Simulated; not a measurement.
With plane-wave PAW r²SCAN, Nb in the bcc (W type) structure (Im-3m) relaxes to a = 3.302 Å.

Electronic character: metallic (no gap). Gap from r²SCAN with spin–orbit coupling: none (metallic).

The bulk modulus is 172 GPa. The relaxed-ion elastic constants in GPa are C11 = 252, C12 = 137, C44 = 11.8. The elastic constants imply a Debye temperature near 215 K.

Measured, for comparison: a (Å) 3.294 [static lattice; 0 K; as given in Daniel Mejia-Rodriguez, S. B. Trickey, Physical review. B. (2018), arXiv:1807.09216] against 3.302; B₀ (GPa) 173 [static lattice; 0 K; as given in Daniel Mejia-Rodriguez, S. B. Trickey, Physical review. B. (2018), arXiv:1807.09216] against 172; C11 (GPa) 253 [0 K or low temperature; 4 K; as given in Rui Wang, Xiaoxiao Ma, Linfeng Zhang et al., Physical Review Materials (2022), arXiv:2209.12322] against 252. The calculation is for a static lattice.

Symmetry was held in the r²SCAN relaxation. No spin polarisation was allowed. As this level gives no gap, shear constants depend on the k-mesh and smearing (Fermi–Dirac, 0.1 eV here). On the denser mesh and wider smearing of the elastic run this cell carries a stress of 0.4 GPa. Scalar-relativistic: spin–orbit coupling is off unless named, which matters more the heavier the elements.

Potentials: the earlier of the program's two PAW sets. The files were generated under PBE; for other functionals the program regenerates the frozen cores, and for LDA and PBEsol the local potential too.
